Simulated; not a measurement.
In PBEsol (plane waves, PAW), Ag in the fcc (Cu type) structure (Fm-3m) relaxes to a = 4.053 Å. Ag has 12 nearest neighbours from 2.87 Å (cuboctahedral).

Electronic character: metallic (no gap).

An equation-of-state fit gives a bulk modulus of 118 GPa. The relaxed-ion elastic constants in GPa are C11 = 143, C12 = 107, C44 = 51.2. The elastic constants imply a Debye temperature near 233 K.

Measured, for comparison: a (Å) 4.062 [static lattice; 0 K; as given in Daniel Mejia-Rodriguez, S. B. Trickey, Physical review. B. (2018), arXiv:1807.09216] against 4.053; B₀ (GPa) 110 [static lattice; 0 K; as given in H. Levämäki, M. P. J. Punkkinen, K. Kokko et al., Physical Review B (2014), arXiv:1402.3671] against 118; C11 (GPa) 131 [0 K or low temperature; 0 K; as given in Changle Li, Song Lu, Levente Vitos, Scripta Materialia (2021), arXiv:2102.01972] against 143. The calculation is for a static lattice.

The cell was relaxed with PBEsol under the symmetry of its start. The run is not spin-polarised. As this level gives no gap, shear constants depend on the k-mesh and smearing (Fermi–Dirac, 0.1 eV here). Scalar-relativistic: spin–orbit coupling is off unless named, which matters more the heavier the elements.

Potentials: the later of the program's two PAW sets.
